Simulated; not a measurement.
**MgS, first-principles data**

MgS:
```xyz
2
Lattice="0.0000 2.5645 2.5645 2.5645 0.0000 2.5645 2.5645 2.5645 0.0000" Properties=species:S:1:pos:R:3 pbc="T T T"
S      0.0000     0.0000     0.0000
Mg     2.5645     2.5645     2.5645
```

Space group Fm-3m (No. 225), rock salt; conventional cell a = 5.129 Å, b = 5.129 Å, c = 5.129 Å, α = 90.00°, β = 90.00°, γ = 90.00°.

Method: plane-wave PAW LDA. Structure relaxed to zero pressure with the same functional. Other levels are named where they apply.

### Cell and energy

- Volume per atom = 16.87 Å³
- Density = 2.77 g/cm³
- Formation energy from the elements (no fitted shifts) = -1.54 eV/atom

### Electronic structure

Band gap: 2.65 eV (indirect)
Valence-band maximum: at Γ
Conduction-band minimum: at X (3 equivalent valleys)
Smallest direct gap on the standard path: 3.83 eV
Electron effective mass: 0.28, 0.28, 0.53 mₑ (principal values)
Hole effective mass, band 1 of 3 at the edge: 0.89 along [100], 8.4 along [110], 2.2 along [111] (mₑ)
Hole effective mass, band 2 of 3 at the edge: 0.89 along [100], 0.89 along [110], 2.2 along [111] (mₑ)
Hole effective mass, band 3 of 3 at the edge: 0.25 along [100], 0.20 along [110], 0.19 along [111] (mₑ)

### Mechanics

* **Bulk modulus (Birch–Murnaghan fit)**: 83.2 GPa
* **Pressure derivative B′**: 4.1
* **Elastic constants (relaxed ions, GPa)**: C11 = 164, C12 = 43.0, C44 = 57.0
* **Mechanical stability**: stable (all eigenvalues of C positive)
* **Hill bulk and shear moduli**: 83.3 and 58.3 GPa
* **Young's modulus**: 142 GPa
* **Poisson's ratio**: 0.22
* **Debye temperature from the elastic constants**: 589 K

### Dielectric response

* **Electronic dielectric constant ε∞ (DFPT)**: 5.59
* **Static dielectric constant ε0 (ions relaxed, cell fixed)**: 14.3
* **Born charges (a third of the trace)**: S -2.29, Mg +2.29 e

### Phonons

- Highest zone-centre frequency (without LO–TO term) = 252 cm⁻¹
- Zone-centre stability = no imaginary mode at Γ
- Dynamical stability on the path = stable (no imaginary branch)
- Zero-point energy = 42.9 meV/atom
- Vibrational entropy at 300 K = 25.0 J/(K·mol of atoms)

Measured values beside these (the calculation is for a static lattice, so differences also hold thermal and zero-point effects unless the basis says static lattice):

| quantity | measured | LDA | basis and source |
|---|---|---|---|
| a (Å) | 5.188 | 5.129 | static lattice; 0 K; corrected for zero-point motion; as given in Tamar Goldzak, Xiao Wang, Hong-Zhou Ye et al., The Journal of Chemical Physics (2022), arXiv:2208.04865 |
| B₀ (GPa) | 81.0 | 83.2 | static lattice; 0 K; corrected for zero-point motion; as given in Tamar Goldzak, Xiao Wang, Hong-Zhou Ye et al., The Journal of Chemical Physics (2022), arXiv:2208.04865 |
| ω_TO (cm⁻¹) | 240 | 252 | temperature not stated; as given in Artem Chmeruk, Maribel Núñez-Valdez, Applied Physics A (2023), arXiv:2212.11645 |
| ΔH_f (eV/atom) | -1.79 | -1.54 | room temperature; 298 K; as given in Yubo Zhang, Daniil A. Kitchaev, Julia Yang et al., npj Computational Materials (2018), doi:10.1038/s41524-018-0065-z |

The cell was relaxed with LDA under the symmetry of its start. The references are the lowest solids computed at this level, not always the standard phases.

Potentials: the later of the program's two PAW sets.
